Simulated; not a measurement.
# SiH₃+ (singlet): from Hartree-Fock to the top rungs at distance Si1–H3 = 1.161 Å, aug-cc-pVDZ, part 2 of 2

Gaussian basis; aug-cc-pVDZ, core rule «outside noble gas», up to 5 orbitals frozen. Earlier steps stand in the parts before.

**9. CASSCF and NEVPT2, 2 electrons in 2 orbitals**

Contents of in.yaml:

```yaml
crystal:
  periodic: [false, false, false]
  atoms:
    - {symbol: Si, position_ang: [-0.005122, 0.008678, -0.000020]}
    - {symbol: H, position_ang: [1.466820, 0.022904, -0.000116]}
    - {symbol: H, position_ang: [-0.595313, 1.008473, -0.002311]}
    - {symbol: H, position_ang: [-0.728774, -1.273172, 0.002981]}
basis:
  gaussian: {orbitals: aug-cc-pVDZ}
total_charge: 1
correlation: {method: sc_nevpt2, electrons: outside_noble_gas, active_space: {window: {electrons: 2, orbitals: 2}}}
```

Command:

```
$ dft run in.yaml --threads 1 --pin off --events-out ev --progress --plain --max-ram 4096MiB --backend cpu
```

Output:

```text
Functional definition: HF
  name "HF"
  cite "Fock, Z. Phys. 61, 126 (1930) doi:10.1007/BF01340294"
  parent pbe
  exchange = exact_x
  correlation = 0
529 factors; integrals over basis functions are off by at most 9.0e-4 eV
mean field evaluation 1: about -7898.8480 eV, gradient 8.6e0 eV
mean field evaluation 2: about -7898.8474 eV, gradient 8.7e0 eV
mean field evaluation 4: about -7899.2210 eV, gradient 1.9e-1 eV
mean field evaluation 8: about -7899.2214 eV, gradient 1.3e-4 eV
mean field -7899.22137605 eV, -290.2910312855 hartree, gradient 2.7e-6 eV, S^2 0.000000; 0 other end points of the search recorded, 0 dependent functions left out
reference -7899.22137605 eV, -290.2910312855 hartree; 8, 8 occupied and 46, 46 virtual orbitals, 529 factors
state -7899.60978785 eV, -290.3053051556 hartree
state -7899.60978785 eV, -290.3053051556 hartree; corrected -7901.55805607 eV, -290.3769026921 hartree
Total energy: -7901.55805607 eV, -290.3769026921 hartree
```

It took 1.1 s on 1 thread of AMD EPYC 7R13, shared host.

From the report: 4 determinants; active occupations 1.98, 0.02.

**10. CASSCF and MRCISD+Q, 6 electrons in 7 orbitals**

in.yaml, as its differences from that of step 9:

```diff
@@ -10,2 +10,2 @@
 total_charge: 1
-correlation: {method: sc_nevpt2, electrons: outside_noble_gas, active_space: {window: {electrons: 2, orbitals: 2}}}
+correlation: {method: fic_mrcisd_q, electrons: outside_noble_gas, active_space: {window: {electrons: 6, orbitals: 7}, shells: [{species: H, l: s, shell: 1}, {species: Si, l: s, shell: 3}, {species: Si, l: p, shell: 3}]}}
```

The command is unchanged.

Output:

```text
Functional definition: HF
  name "HF"
  cite "Fock, Z. Phys. 61, 126 (1930) doi:10.1007/BF01340294"
  parent pbe
  exchange = exact_x
  correlation = 0
917 factors; integrals over basis functions are off by at most 1.3e-7 eV
mean field evaluation 1: about -7898.8479 eV, gradient 8.6e0 eV
mean field evaluation 2: about -7898.8474 eV, gradient 8.7e0 eV
mean field evaluation 4: about -7899.2211 eV, gradient 1.9e-1 eV
mean field evaluation 8: about -7899.2214 eV, gradient 1.3e-4 eV
mean field -7899.22139995 eV, -290.2910321638 hartree, gradient 2.8e-6 eV, S^2 0.000000; 0 other end points of the search recorded, 0 dependent functions left out
reference -7899.22139995 eV, -290.2910321638 hartree; 8, 8 occupied and 46, 46 virtual orbitals, 917 factors
state -7900.43952787 eV, -290.3357975390 hartree
contracted CI cycle   1: correlation 0.00000000 eV, 0.0000000000 hartree, residual 1.07e1 eV
contracted CI cycle   2: correlation -1.68266919 eV, -0.0618369523 hartree, residual 2.49e0 eV
contracted CI cycle   3: correlation -1.77137254 eV, -0.0650967402 hartree, residual 6.36e-1 eV
contracted CI cycle   4: correlation -1.77685122 eV, -0.0652980779 hartree, residual 1.63e-1 eV
contracted CI cycle   5: correlation -1.77720828 eV, -0.0653111995 hartree, residual 4.24e-2 eV
contracted CI cycle   6: correlation -1.77723437 eV, -0.0653121584 hartree, residual 1.13e-2 eV
contracted CI cycle   7: correlation -1.77723620 eV, -0.0653122256 hartree, residual 3.04e-3 eV
contracted CI cycle   8: correlation -1.77723632 eV, -0.0653122302 hartree, residual 7.80e-4 eV
state -7900.43952787 eV, -290.3357975390 hartree; corrected -7902.27524399 eV, -290.4032588622 hartree
Total energy: -7902.27524399 eV, -290.4032588622 hartree
Checks for a lower state left out: starts, orbital_swaps
```

It took 2.1 s on 1 thread of AMD EPYC 7R13, shared host.

From the report: 321 determinants; active occupations 1.99, 1.97, 1.97, 0.03, 0.02, 0.01, 0.01.

**11. CASSCF and NEVPT4(SD), 6 electrons in 7 orbitals**

Contents of in.yaml:

```yaml
crystal:
  periodic: [false, false, false]
  atoms:
    - {symbol: Si, position_ang: [-0.005122, 0.008678, -0.000020]}
    - {symbol: H, position_ang: [1.466820, 0.022904, -0.000116]}
    - {symbol: H, position_ang: [-0.595313, 1.008473, -0.002311]}
    - {symbol: H, position_ang: [-0.728774, -1.273172, 0.002981]}
basis:
  gaussian: {orbitals: aug-cc-pVDZ}
total_charge: 1
correlation: {method: fic_nevpt4_sd, electrons: outside_noble_gas, active_space: {window: {electrons: 6, orbitals: 7}, shells: [{species: H, l: s, shell: 1}, {species: Si, l: s, shell: 3}, {species: Si, l: p, shell: 3}]}}
```

The command is unchanged.

Output:

```text
Functional definition: HF
  name "HF"
  cite "Fock, Z. Phys. 61, 126 (1930) doi:10.1007/BF01340294"
  parent pbe
  exchange = exact_x
  correlation = 0
917 factors; integrals over basis functions are off by at most 1.3e-7 eV
mean field evaluation 1: about -7898.8479 eV, gradient 8.6e0 eV
mean field evaluation 2: about -7898.8474 eV, gradient 8.7e0 eV
mean field evaluation 4: about -7899.2211 eV, gradient 1.9e-1 eV
mean field evaluation 8: about -7899.2214 eV, gradient 1.3e-4 eV
mean field -7899.22139995 eV, -290.2910321638 hartree, gradient 2.8e-6 eV, S^2 0.000000; 0 other end points of the search recorded, 0 dependent functions left out
reference -7899.22139995 eV, -290.2910321638 hartree; 8, 8 occupied and 46, 46 virtual orbitals, 917 factors
state -7900.43952787 eV, -290.3357975390 hartree
state -7900.43952787 eV, -290.3357975390 hartree; corrected -7902.17795047 eV, -290.3996833913 hartree
Total energy: -7902.17795047 eV, -290.3996833913 hartree
Checks for a lower state left out: starts, orbital_swaps
```

Run time: 1.8 s. Hardware: 1 thread of AMD EPYC 7R13, shared host.

From the report: 321 determinants; active occupations 1.99, 1.97, 1.97, 0.03, 0.02, 0.01, 0.01.

**12. CASSCF and NEVPT2, 6 electrons in 7 orbitals**

Contents of in.yaml:

```yaml
crystal:
  periodic: [false, false, false]
  atoms:
    - {symbol: Si, position_ang: [-0.005122, 0.008678, -0.000020]}
    - {symbol: H, position_ang: [1.466820, 0.022904, -0.000116]}
    - {symbol: H, position_ang: [-0.595313, 1.008473, -0.002311]}
    - {symbol: H, position_ang: [-0.728774, -1.273172, 0.002981]}
basis:
  gaussian: {orbitals: aug-cc-pVDZ}
total_charge: 1
correlation: {method: sc_nevpt2, electrons: outside_noble_gas, active_space: {window: {electrons: 6, orbitals: 7}, shells: [{species: H, l: s, shell: 1}, {species: Si, l: s, shell: 3}, {species: Si, l: p, shell: 3}]}}
```

Same command.

Output:

```text
Functional definition: HF
  name "HF"
  cite "Fock, Z. Phys. 61, 126 (1930) doi:10.1007/BF01340294"
  parent pbe
  exchange = exact_x
  correlation = 0
917 factors; integrals over basis functions are off by at most 1.3e-7 eV
mean field evaluation 1: about -7898.8479 eV, gradient 8.6e0 eV
mean field evaluation 2: about -7898.8474 eV, gradient 8.7e0 eV
mean field evaluation 4: about -7899.2211 eV, gradient 1.9e-1 eV
mean field evaluation 8: about -7899.2214 eV, gradient 1.3e-4 eV
mean field -7899.22139995 eV, -290.2910321638 hartree, gradient 2.8e-6 eV, S^2 0.000000; 0 other end points of the search recorded, 0 dependent functions left out
reference -7899.22139995 eV, -290.2910321638 hartree; 8, 8 occupied and 46, 46 virtual orbitals, 917 factors
state -7900.43952787 eV, -290.3357975390 hartree
state -7900.43952787 eV, -290.3357975390 hartree; corrected -7901.68684819 eV, -290.3816357154 hartree
Total energy: -7901.68684819 eV, -290.3816357154 hartree
Checks for a lower state left out: starts, orbital_swaps
```

It took 1.2 s on 1 thread of AMD EPYC 7R13, shared host.

From the report: 321 determinants; active occupations 1.99, 1.97, 1.97, 0.03, 0.02, 0.01, 0.01.

**13. Full CI**

in.yaml, as its differences from that of step 12:

```diff
@@ -10,2 +10,2 @@
 total_charge: 1
-correlation: {method: sc_nevpt2, electrons: outside_noble_gas, active_space: {window: {electrons: 6, orbitals: 7}, shells: [{species: H, l: s, shell: 1}, {species: Si, l: s, shell: 3}, {species: Si, l: p, shell: 3}]}}
+correlation: {method: fci, electrons: outside_noble_gas}
```

Command:

```
$ dft run in.yaml --threads 2 --pin off --events-out ev --progress --plain --max-ram 24576MiB --backend cuda --devices 0, --max-vram 18GiB
```

Output:

```text
Functional definition: HF
  name "HF"
  cite "Fock, Z. Phys. 61, 126 (1930) doi:10.1007/BF01340294"
  parent pbe
  exchange = exact_x
  correlation = 0
917 factors; integrals over basis functions are off by at most 1.3e-7 eV
mean field evaluation 1: about -7898.8479 eV, gradient 8.6e0 eV
mean field evaluation 2: about -7898.8474 eV, gradient 8.7e0 eV
mean field evaluation 4: about -7899.2211 eV, gradient 1.9e-1 eV
mean field evaluation 8: about -7899.2214 eV, gradient 1.3e-4 eV
mean field -7899.22139995 eV, -290.2910321638 hartree, gradient 2.8e-6 eV, S^2 0.000000; 0 other end points of the search recorded, 0 dependent functions left out
5 core orbitals not correlated: weight in the atoms' cores, before any rotation towards them, 1.000 or more for the frozen orbitals, at most 0.000 for the correlated occupied ones
reference -7899.22139995 eV, -290.2910321638 hartree; 3, 3 occupied and 46, 46 virtual orbitals, 917 factors
state -7902.28503520 eV, -290.4036186824 hartree
Total energy: -7902.28503520 eV, -290.4036186824 hartree
```

It took 30 s on 1 × H100 (card shared with other runs) with 2 threads of AMD EPYC 7R13, shared host; peak host memory 0.84 GiB.

From the report: 85,404,472 determinants, symmetry A1.

**14. Natural occupations**

Natural occupations of the FCI state about the gap (report; correlated orbitals 1 to 10): 1.965, 1.955, 1.951, 0.026, 0.021, 0.016, 0.015, 0.009, 0.009, 0.007. The count of effectively unpaired electrons, Σ n²(2 − n)², is 0.03; a single determinant of this spin has 0.

**15. All levels against the top one**

The yardstick is full CI for this spin, exact in this basis with these frozen cores. Rows without a time come out of other runs: HF, MP2 and CCSD of CCSD(T), CCSDT of CCSDT(Q), CASSCF and MRCISD of the multireference runs.

Differences are taken before rounding.

| method | energy from the lowest RHF (kJ/mol) | from FCI (kJ/mol) | time |
| --- | --- | --- | --- |
| RHF | 0.0 | +295.6 |  |
| RMP2 | -225.4 | +70.2 |  |
| CISD | -281.4 | +14.1 | 0.88 s |
| RCCSD | -290.6 | +5.0 |  |
| RCCSD(T) | -294.4 | +1.2 | 0.52 s |
| BCCD(T) | -294.4 | +1.2 | 0.67 s |
| RCCSDT | -295.5 | +0.1 |  |
| RCCSDT(Q) | -295.6 | 0.0 | 3.9 s |
| RCCSDTQ | -295.6 | 0.0 | 13 s (GPU) |
| CASSCF pair | -37.5 | +258.1 |  |
| NEVPT2 pair | -225.5 | +70.1 | 1.1 s |
| MRCISD pair | -284.9 | +10.7 |  |
| MRCISD+Q pair | -297.5 | -1.9 | 16 s (GPU) |
| CASSCF valence | -117.5 | +178.1 |  |
| NEVPT2 valence | -237.9 | +57.7 | 1.2 s |
| NEVPT4(SD) valence | -285.3 | +10.3 | 1.8 s |
| MRCISD valence | -289.0 | +6.6 |  |
| MRCISD+Q valence | -294.7 | +0.9 | 2.1 s |
| FCI | -295.6 | 0 | 30 s (GPU) |

Some runs used a GPU and others CPU threads alone; cost is compared among the CPU runs only.

Among the levels timed on like hardware, those that no quicker one beats, quickest first: RCCSD(T) (0.52 s, +1.2 kJ/mol); BCCD(T) (0.67 s, +1.2 kJ/mol); MRCISD+Q valence (2.1 s, +0.9 kJ/mol); RCCSDT(Q) (3.9 s, 0.0 kJ/mol).

**16. Results**

The summary covers parts 1 to 2.

| quantity | value |
| --- | --- |
| FCI below the RHF energy | -3.0637 eV |
| RMP2 from FCI | +70.2 kJ/mol |
| RCCSD from FCI | +5.0 kJ/mol |
| RCCSD(T) from FCI | +1.2 kJ/mol |
| RCCSDT(Q) from FCI | 0.0 kJ/mol |
| NEVPT2 pair from FCI | +70.1 kJ/mol |
| MRCISD+Q pair from FCI | -1.9 kJ/mol |
| NEVPT2 valence from FCI | +57.7 kJ/mol |
| levels within 1 kcal/mol (43 meV) | RCCSD(T), BCCD(T), RCCSDT, RCCSDT(Q), RCCSDTQ, MRCISD+Q pair, MRCISD+Q valence |
| T1 diagnostic | 0.008 |
| effectively unpaired electrons | 0.03 |

What this shows: RCCSD(T) lands +1.2 kJ/mol from the yardstick (0.4 % of the correlation energy). One determinant dominates. Of the multireference levels listed MRCISD+Q valence comes nearest in total energy (+0.9 kJ/mol), which doesn't show that its space is the better one. These misses are within one basis, not against nature.

RCCSDT(Q) reaches 0.0 kJ/mol from the reference in 3.9 s; the quickest level in the cost chart, RCCSD(T), takes 0.52 s and misses by 1.2 kJ/mol.
